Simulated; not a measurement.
In plane-wave PAW r²SCAN, Ge in the diamond structure (Fd-3m) relaxes to a = 5.673 Å. Ge has 4 nearest neighbours from 2.46 Å (tetrahedral).

The Kohn–Sham gap is 0.36 eV (direct). The valence maximum lies at Γ and the conduction minimum at Γ.

Measured, for comparison: gap (eV) 0.79 [static lattice; as given in Anna Miglio, Véronique Brousseau-Couture, Emile Godbout et al., npj Computational Materials (2020), arXiv:2011.12765] against 0.36 (no spin–orbit coupling); a (Å) 5.644 [static lattice; 0 K; as given in Daniel Mejia-Rodriguez, S. B. Trickey, Physical review. B. (2018), arXiv:1807.09216] against 5.673. The calculation is for a static lattice.

Symmetry was held in the r²SCAN relaxation. Spin–orbit coupling is left out wherever it is not named.

Potentials: the later of the program's two PAW sets.
